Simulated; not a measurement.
**Question.** TiPbO3 (cubic perovskite, space group No. 221) is relaxed with DFT-PBEsol with PAW potentials. What lattice parameters of the conventional cell result?

**Answer.** a = 3.919 Å.

**Question.** Is it a metal or does it have a gap at this level?

**Answer.** A gap of 1.57 eV.

Measured, for comparison: a (Å) 3.930 [0 K or low temperature; 0 K; as given in D. I. Bilc, R. Orlando, R. Shaltaf et al., Physical Review B (2008), arXiv:0805.0753] against 3.919. The calculation is for a static lattice.

Space group Pm-3m (cubic perovskite). This is a known high-temperature phase of the composition, computed here at zero pressure and temperature. The cell was relaxed with PBEsol under the symmetry of its start; whether a distortion lowers the energy is not shown. The run is not spin-polarised. Scalar-relativistic: spin–orbit coupling is off unless named, which matters more the heavier the elements.

Potentials: the later of the program's two PAW sets.
